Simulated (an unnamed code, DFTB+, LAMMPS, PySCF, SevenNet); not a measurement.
## Equilibrium lattice constant a of cubic BN: levels of theory against measurement

Reference value: 3.593 Å (measured, corrected for zero-point motion; as tabulated in Goldzak et al. (2022), arXiv:2208.04865).

```tsv
level (code)	value (Å)
ExTeP BN.extep (LAMMPS)	3.557
DFTB cp2k-nonscc (DFTB+)	3.702
SevenNet-0	3.619
PBE (PySCF)	?
PBE0 (PySCF)	3.601 ± 0.02
Hartree–Fock (unnamed code)	3.598 ± 9e-5
MP2 (PySCF)	3.596 ± 0.02
CCSD (PySCF)	3.595 ± 0.02
CCSD(T) (PySCF)	3.603 ± 0.02
```

Question: Fill in the missing entries.

Answer: 
- PBE (PySCF), value (Å): 3.627 ± 0.02

Errors against the reference: ExTeP BN.extep -1.00 %, DFTB cp2k-nonscc +3.03 %, SevenNet-0 +0.72 %, PBE +0.95 %, PBE0 +0.22 %, Hartree–Fock +0.14 %, MP2 +0.08 %, CCSD +0.06 %, CCSD(T) +0.28 %.

CCSD (+0.06 %), MP2 (+0.08 %), Hartree–Fock (+0.14 %), PBE0 (+0.22 %) and CCSD(T) (+0.28 %) all lie close to the reference, and the bars of ± 0.02 Å are wider than the differences between them, so these rows don't rank them. Of all the levels shown, DFTB cp2k-nonscc (+3.03 %) misses by most. Within 2 %: ExTeP BN.extep, SevenNet-0, PBE, PBE0, Hartree–Fock, MP2, CCSD, CCSD(T).

A ± on a computed value is a rough bar: for the PySCF rows a floor set from checks against published values, for Hartree–Fock (unnamed code) only the change from a 6×6×6 to an 8×8×8 k-mesh, which leaves out all other errors. DFTB cp2k-nonscc: this tight-binding set is not self-consistent in the charges.

Empirical potentials (ExTeP BN.extep) are fitted to chosen data: where that held the value shown, agreement is built in, and what lay outside the fit can be far off. Machine-learned potentials (SevenNet-0) are trained on DFT data: a solid inside that data is no test of them.

Differences are worked out from the printed values.
